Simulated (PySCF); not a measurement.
Molecule: Diethyl sulfide (SMILES CCSCC).

Numbering as in the mapped SMILES `[CH3:1][CH2:2][S:3][CH2:4][CH3:5]` (H(Xn): hydrogen on atom n).

Spin–spin couplings on one PBE0-D3(BJ)/def2-SVP geometry, PySCF, gas phase, non-relativistic, equivalent pairs averaged (without the spin–dipole term); isotopes ¹H; basis pcJ-1.

Reference values (Hz): ³J(H(C1),H(C2)) = 7.4 (measured; solution (compiled); Pretsch, Buehlmann, Badertscher, Structure Determination of Organic Compounds, 4th ed., Springer 2009).

Task: How do the couplings (Hz) change with the functional? Times are CPU seconds on 1 thread of an x86-64 server CPU, shared host.

Result: 
```
functional  functions  ³J(H(C1),H(C2))  abs. error  core-s
        HF        239             10.8         3.4      29
       LDA        239              6.4         1.0      20
       PBE        239              7.7         0.3      27
       KT2        239              9.7         2.3      28
     B3LYP        239              8.4         1.0      45
      PBE0        239              8.0         0.6      35
     B97-2        239              7.4         0.0      35
 BHandHLYP        239              9.1         1.7      43
 CAM-B3LYP        239              8.5         1.1      54
```

Errors compare magnitudes, without vibrational corrections. Closest: B97-2; furthest: HF.
